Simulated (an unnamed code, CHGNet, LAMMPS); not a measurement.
# hcp Zn, elastic constant C13

Reference value: 52.8 GPa (measured, 0 K, extrapolated to 0 K; zero-point effects included; as tabulated in Galib et al. (2023), arXiv:2209.08184).

```
level (code)           value (GPa)  cell (Å³/atom)
---------------------  -----------  --------------
ReaxFF ZnOH (LAMMPS)          52.3           14.69
CHGNet 0.3.0                  53.9           15.36
LDA (unnamed code)                  63.0           13.62
BLYP (unnamed code)                    ?           18.30
PBE (unnamed code)                     ?           15.24
PBEsol (unnamed code)               56.0           14.22
revPBE (unnamed code)               38.0           15.76
RPBE (unnamed code)                    ?           15.97
PBE-D3(BJ) (unnamed code)           55.5           14.30
r²SCAN (unnamed code)               53.2           14.47
r²SCAN+rVV10 (unnamed code)         57.6           14.21
```

Question: Fill in the missing entries.

Answer: 
- BLYP (unnamed code), value (GPa): 14.3
- PBE (unnamed code), value (GPa): 43.0
- RPBE (unnamed code), value (GPa): 36.2

Differences against the reference: ReaxFF ZnOH -0.9 %, CHGNet 0.3.0 +2.1 %, LDA +19.3 %, BLYP -73 %, PBE -18.6 %, PBEsol +6.1 %, revPBE -28 %, RPBE -31 %, PBE-D3(BJ) +5.1 %, r²SCAN +0.8 %, r²SCAN+rVV10 +9.1 %.

Leaving aside ReaxFF ZnOH (doubt noted below): Once the reference is moved by up to 3.3 % (a margin picked here for doubts on the reference and the settings, and for temperature and zero-point motion) and values within 1.7 % count as equal, the nearest can be r²SCAN (+0.8 %), CHGNet 0.3.0 (+2.1 %), PBE-D3(BJ) (+5.1 %) or PBEsol (+6.1 %). Of all the levels shown, BLYP (-73 %) misses by most.

The reference isn't brought to a static lattice, while the calculations are for one, so the differences are not the levels' errors alone.  ReaxFF ZnOH: the cell has another shape than the first-principles one, perhaps another minimum in the same group. BLYP: the relaxed cell is strongly stretched along c (6.11 Å, against 5.03 Å under PBE), so its value belongs to a crystal of much more widely spaced layers. PBE-D3(BJ): the dispersion coefficients are held fixed in the derivatives. Each level is taken at its own relaxed cell. Cutoffs differ between the levels. The unnamed code's density-functional and Hartree–Fock values are scalar-relativistic unless marked +SOC, with PAW data made under PBE.

Empirical potentials (ReaxFF ZnOH) are fitted to chosen data: where that held the value shown, agreement is built in, and what lay outside the fit can be far off. Machine-learned potentials (CHGNet 0.3.0) are trained on DFT data: a solid inside that data is no test of them.

Differences are worked out from the printed values.
